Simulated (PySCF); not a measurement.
CH₃F, triplet, at the geometry of the source list (a higher spin typed on purpose: for a closed-shell molecule this is an excited state); B3LYP/def2-SV(P) in PySCF.

PySCF was given this input:
```python
from pyscf import gto, scf, dft

mol = gto.M(
    atom='''
C    -0.06860000    0.01030000    0.00720000
F     1.27240000   -0.19110000   -0.13290000
H    -0.32610000   -0.14440000    1.05580000
H    -0.29090000    1.03300000   -0.30030000
H    -0.58680000   -0.70780000   -0.62980000
''',
    basis='def2-sv(p)',
    spin=2,
    verbose=4,
)

mf = dft.UKS(mol)
mf.xc = 'b3lyp'
mf.kernel()
mf.analyze()
```

It wrote (shortened):

```
PySCF version 2.14.0

[INPUT] verbose = 4
[INPUT] num. atoms = 5
[INPUT] num. electrons = 18
[INPUT] charge = 0
[INPUT] spin (= nelec alpha-beta = 2S) = 2
[INPUT] symmetry False subgroup None
[INPUT] Mole.unit = angstrom
[INPUT] Symbol           X                Y                Z      unit          X                Y                Z       unit  Magmom
[INPUT]  1 C     -0.068600000000   0.010300000000   0.007200000000 AA   -0.129635212145   0.019464179083   0.013606028097 Bohr   0.0
[INPUT]  2 F      1.272400000000  -0.191100000000  -0.132900000000 AA    2.404487520897  -0.361126662404  -0.251144601955 Bohr   0.0
[INPUT]  3 H     -0.326100000000  -0.144400000000   1.055800000000 AA   -0.616239689221  -0.272876452387   1.995172842316 Bohr   0.0
[INPUT]  4 H     -0.290900000000   1.033000000000  -0.300300000000 AA   -0.549721329636   1.952087086676  -0.567484755207 Bohr   0.0
[INPUT]  5 H     -0.586800000000  -0.707800000000  -0.629800000000 AA   -1.108891289895  -1.337548150967  -1.190149513251 Bohr   0.0

nuclear repulsion = 37.7476420864352
number of shells = 18
number of NR pGTOs = 60
number of NR cGTOs = 34
basis = def2-sv(p)
ecp = {}

******** <class 'pyscf.dft.uks.UKS'> ********
method = UKS
initial guess = minao
damping factor = 0
level_shift factor = 0
DIIS = <class 'pyscf.scf.diis.CDIIS'>
diis_start_cycle = 1
diis_space = 8
diis_damp = 0
SCF conv_tol = 1e-09
SCF conv_tol_grad = None
SCF max_cycles = 50
direct_scf = True
direct_scf_tol = 1e-13
number electrons alpha = 10  beta = 8
XC library pyscf.dft.libxc version 7.1.2
    S. Lehtola, C. Steigemann, M. J. T. Oliveira, and M. A. L. Marques,  SoftwareX 7, 1–5 (2018)
XC functionals = b3lyp
    P. J. Stephens, F. J. Devlin, C. F. Chabalowski, and M. J. Frisch,  J. Phys. Chem. 98, 11623 (1994)
radial grids:
    Treutler-Ahlrichs [JCP 102, 346 (1995); DOI:10.1063/1.469408] (M4) radial grids

becke partition: Becke, JCP 88, 2547 (1988); DOI:10.1063/1.454033
pruning grids: <function nwchem_prune>
grids dens level: 3
symmetrized grids: False
atomic radii adjust function: <function treutler_atomic_radii_adjust>
small_rho_cutoff = 0
Set gradient conv threshold to 3.16228e-05
tot grids = 57808
init E= -139.622553466919

cycle= 1 E= -139.241973723534  delta_E= 0.381  |g|= 0.217  |ddm|= 5.53

cycle= 2 E= -139.178441347286  delta_E= 0.0635  |g|= 0.483  |ddm|= 1.63

cycle= 3 E= -139.264188357265  delta_E= -0.0857  |g|= 0.0298  |ddm|= 1.06

cycle= 4 E= -139.264580254555  delta_E= -0.000392  |g|= 0.0192  |ddm|= 0.117

cycle= 5 E= -139.264735480056  delta_E= -0.000155  |g|= 0.0074  |ddm|= 0.192

cycle= 6 E= -139.264766025858  delta_E= -3.05e-05  |g|= 0.00216  |ddm|= 0.0254

cycle= 7 E= -139.264776988437  delta_E= -1.1e-05  |g|= 0.00119  |ddm|= 0.0793

cycle= 8 E= -139.264780342735  delta_E= -3.35e-06  |g|= 0.000774  |ddm|= 0.0289

cycle= 9 E= -139.264785489489  delta_E= -5.15e-06  |g|= 0.000574  |ddm|= 0.0513

cycle= 10 E= -139.264787381676  delta_E= -1.89e-06  |g|= 0.000492  |ddm|= 0.0147

cycle= 11 E= -139.264789889386  delta_E= -2.51e-06  |g|= 0.000481  |ddm|= 0.0129

cycle= 12 E= -139.26478682046  delta_E= 3.07e-06  |g|= 0.000471  |ddm|= 0.0118

cycle= 13 E= -139.264771783034  delta_E= 1.5e-05  |g|= 0.000448  |ddm|= 0.0665

cycle= 14 E= -139.264762198553  delta_E= 9.58e-06  |g|= 0.000356  |ddm|= 0.0572

cycle= 15 E= -139.264751723601  delta_E= 1.05e-05  |g|= 0.000249  |ddm|=  0.1

cycle= 16 E= -139.264749111659  delta_E= 2.61e-06  |g|= 0.000412  |ddm|= 0.0909

cycle= 17 E= -139.264749159497  delta_E= -4.78e-08  |g|= 0.000333  |ddm|= 0.000953

cycle= 18 E= -139.264749206783  delta_E= -4.73e-08  |g|= 6.7e-05  |ddm|= 0.00902

cycle= 19 E= -139.264749210442  delta_E= -3.66e-09  |g|= 5.76e-06  |ddm|= 0.00241

cycle= 20 E= -139.264749209976  delta_E= 4.66e-10  |g|= 8.01e-06  |ddm|= 0.00106

Extra cycle  E= -139.264749210005  delta_E= -2.93e-11  |g|= 9.93e-06  |ddm|= 0.000128
converged SCF energy = -139.264749210005  <S^2> = 2.0034599  2S+1 = 3.0023057
**** SCF Summaries ****
Total Energy =                        -139.264749210005334
Nuclear Repulsion Energy =              37.747642086435221
One-electron Energy =                 -265.353238136659627
Two-electron Energy =                   88.340846840219086
Two-electron Coulomb Energy =          105.195621962470412
DFT Exchange-Correlation Energy =      -16.854775122251326
**** MO energy ****
                             alpha | beta                alpha | beta
MO #1   energy= -24.8150239332969  | -24.7947524290994  occ= 1 | 1
MO #2   energy= -10.2819940586767  | -10.271965513977   occ= 1 | 1
MO #3   energy= -1.30354321861363  | -1.25837364061553  occ= 1 | 1
MO #4   energy= -0.766800802922569 | -0.726027987642611 occ= 1 | 1
MO #5   energy= -0.606614589408415 | -0.548731850752691 occ= 1 | 1
MO #6   energy= -0.592462890441276 | -0.546718008175979 occ= 1 | 1
MO #7   energy= -0.564216887284073 | -0.515318647163773 occ= 1 | 1
MO #8   energy= -0.460204960792849 | -0.395411107789271 occ= 1 | 1
MO #9   energy= -0.415313990611778 | -0.309939328610165 occ= 1 | 0
MO #10  energy= -0.0195511093424408 | 0.0691803240109454 occ= 1 | 0
MO #11  energy= 0.0633223370377078 | 0.0923757485016159 occ= 0 | 0
MO #12  energy= 0.0864552991281489 | 0.119400368826925  occ= 0 | 0
MO #13  energy= 0.105192496704179  | 0.12187197312216   occ= 0 | 0
MO #14  energy= 0.392780366327225  | 0.428627514185062  occ= 0 | 0
MO #15  energy= 0.409761676879273  | 0.428725795273097  occ= 0 | 0
MO #16  energy= 0.413155804560177  | 0.43806342837572   occ= 0 | 0
MO #17  energy= 0.597318623206166  | 0.630805915307698  occ= 0 | 0
MO #18  energy= 0.608988974180664  | 0.648996917508315  occ= 0 | 0

To work with the spin densities directly, `use mulliken_meta_spin()` only printing them here.

 ** Mulliken spin pop alpha/beta on meta-lowdin orthogonal AOs **
 ** Mulliken Spin Density (per AO)  **
spin_pop of  0 C 1s       -0.00001
spin_pop of  0 C 2s        0.02768
spin_pop of  0 C 3s        0.00070
spin_pop of  0 C 2px       0.40244
spin_pop of  0 C 2py       0.22228
spin_pop of  0 C 2pz      -0.00115
spin_pop of  0 C 3px       0.06732
spin_pop of  0 C 3py       0.00583
spin_pop of  0 C 3pz       0.00071
spin_pop of  0 C 3dxy      0.00061
spin_pop of  0 C 3dyz      0.00052
spin_pop of  0 C 3dz^2     0.00034
spin_pop of  0 C 3dxz      0.00011
spin_pop of  0 C 3dx2-y2    0.00087
spin_pop of  1 F 1s       -0.00000
spin_pop of  1 F 2s        0.03480
spin_pop of  1 F 3s        0.00266
spin_pop of  1 F 2px       0.05619
spin_pop of  1 F 2py       0.44855
spin_pop of  1 F 2pz       0.01711
spin_pop of  1 F 3px       0.00190
spin_pop of  1 F 3py       0.00115
spin_pop of  1 F 3pz       0.00024
spin_pop of  1 F 3dxy     -0.00001
spin_pop of  1 F 3dyz      0.00001
spin_pop of  1 F 3dz^2     0.00010
spin_pop of  1 F 3dxz      0.00002
spin_pop of  1 F 3dx2-y2    0.00013
spin_pop of  2 H 1s        0.03712
spin_pop of  2 H 2s        0.03607
spin_pop of  3 H 1s        0.23998
spin_pop of  3 H 2s        0.07801
spin_pop of  4 H 1s        0.23980
spin_pop of  4 H 2s        0.07795
 ** Mulliken Spin Density (per atom)  **
spin density of  0 C =      0.72825
spin density of  1 F =      0.56282
spin density of  2 H =      0.07319
spin density of  3 H =      0.31799
spin density of  4 H =      0.31775
 ** Mulliken pop alpha/beta on meta-lowdin orthogonal AOs **
 ** Mulliken pop       alpha | beta **
pop of  0 C 1s        0.99992 | 0.99993
pop of  0 C 2s        0.52966 | 0.50198
pop of  0 C 3s        0.00417 | 0.00347
pop of  0 C 2px       0.69694 | 0.29450
pop of  0 C 2py       0.56461 | 0.34233
pop of  0 C 2pz       0.57592 | 0.57707
pop of  0 C 3px       0.07352 | 0.00619
pop of  0 C 3py       0.00684 | 0.00102
pop of  0 C 3pz       0.00437 | 0.00365
pop of  0 C 3dxy      0.00102 | 0.00041
pop of  0 C 3dyz      0.00109 | 0.00057
pop of  0 C 3dz^2     0.00169 | 0.00135
pop of  0 C 3dxz      0.00095 | 0.00085
pop of  0 C 3dx2-y2    0.00278 | 0.00191
pop of  1 F 1s        0.99998 | 0.99998
pop of  1 F 2s        0.94902 | 0.91423
pop of  1 F 3s        0.00387 | 0.00121
pop of  1 F 2px       0.85063 | 0.79444
pop of  1 F 2py       0.98601 | 0.53746
pop of  1 F 2pz       0.98816 | 0.97106
pop of  1 F 3px       0.00273 | 0.00083
pop of  1 F 3py       0.00127 | 0.00012
pop of  1 F 3pz       0.00090 | 0.00066
pop of  1 F 3dxy      0.00037 | 0.00038
pop of  1 F 3dyz      0.00002 | 0.00001
pop of  1 F 3dz^2     0.00038 | 0.00029
pop of  1 F 3dxz      0.00034 | 0.00032
pop of  1 F 3dx2-y2    0.00095 | 0.00082
pop of  2 H 1s        0.47052 | 0.43340
pop of  2 H 2s        0.04179 | 0.00572
pop of  3 H 1s        0.53693 | 0.29695
pop of  3 H 2s        0.08292 | 0.00491
pop of  4 H 1s        0.53687 | 0.29707
pop of  4 H 2s        0.08287 | 0.00491
In total            10.00000 | 8.00000
 ** Mulliken atomic charges   ( Nelec_alpha | Nelec_beta ) **
charge of  0C =     -0.19871  (     3.46348      2.73523 )
charge of  1F =     -0.00644  (     4.78463      4.22181 )
charge of  2H =      0.04858  (     0.51230      0.43912 )
charge of  3H =      0.07829  (     0.61985      0.30186 )
charge of  4H =      0.07828  (     0.61973      0.30198 )
Dipole moment(X, Y, Z, Debye): -0.27324,  0.03651,  0.05113
```
